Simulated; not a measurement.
**BSiNH+ (triplet): trial inputs and their diagnosis**

1 input is run for BSiNH+ (triplet) as typed; the log has to tell whether the result can be used and what must change.

Method: the settings change from run to run; program: unnamed code, Gaussian basis.

22 further runs of the same task are left out: 10 that didn't finish, 12 set aside as unsound or not needed.

### 1 What is computed

The geometry is a PBE0/def2-TZVP stationary point (not a proven minimum) of the parent state, kept for this charge and spin.

4 atoms, charge 1, spin multiplicity 3.

Atoms are counted from 1 here; the program's logs count them from 0.

Bond lengths: B1–N2 1.259 Å, N2–Si3 1.712 Å, Si3–H4 1.534 Å. Angles: B1–N2–Si3 171.7°, N2–Si3–H4 96.4°.

### 2 Input 1

Contents of in.yaml:

```yaml
crystal:
  periodic: [false, false, false]
  atoms:
    - {symbol: B, position_ang: [0.000000, 0.016116, 1.931055]}
    - {symbol: N, position_ang: [0.000000, 0.074561, 0.673291]}
    - {symbol: Si, position_ang: [0.000000, -0.093854, -1.030677]}
    - {symbol: H, position_ang: [0.000000, 1.406192, -1.349441]}
basis:
  gaussian: {orbitals: STO-3G}
total_charge: 1
magnetization: {spin_polarized: false, initial_magnetization: 2}
correlation: {active_space: {ras: {orbitals: [5, 2, 6], electrons: 13, max_holes: 2, max_particles: 2}, fixed_orbitals: true}}
scf: {lower_state_search: light}
```

Started as:

```console
$ dft run in.yaml --threads 1 --pin off --events-out ev --progress --plain --max-ram 2393MiB
```

Log:

```text
Functional definition: HF
  name "HF"
  cite "Fock, Z. Phys. 61, 126 (1930) doi:10.1007/BF01340294"
  parent pbe
  exchange = exact_x
  correlation = 0
238 factors; integrals over basis functions are off by at most 5.4e-5 eV
mean field evaluation 1: about -9898.5187 eV, gradient 3.8e1 eV
mean field evaluation 2: about -9898.5536 eV, gradient 3.8e1 eV
mean field evaluation 4: about -9904.5028 eV, gradient 3.3e0 eV
mean field evaluation 8: about -9904.6864 eV, gradient 2.6e-1 eV
mean field evaluation 16: about -9902.8041 eV, gradient 1.9e0 eV
mean field evaluation 32: about -9902.9350 eV, gradient 8.4e-1 eV
mean field evaluation 64: about -9904.6377 eV, gradient 9.3e-1 eV
mean field -9904.68255765 eV, -363.9903703588 hartree, gradient 1.8e-6 eV, S^2 2.000000; 6 other end points of the search recorded, 0 dependent functions left out
reference -9904.68255765 eV, -363.9903703588 hartree; 14, 12 occupied and 6, 8 virtual orbitals, 238 factors
Error: 13 electrons in 13 orbitals form no window around the highest filled level of the reference
```

It took 0.27 s on 1 thread of Arm Neoverse V1, shared host.

**Diagnosis.** The run stopped with an error. The electron count of the restricted space is wrong. To mend it, count the correlated electrons again.

### 3 Summary

```tsv
input	level	ended	cause	time
1	CISD/STO-3G	stopped by an error	the electron count of the restricted space is wrong	0.27 s
```

1 stopped by an error.
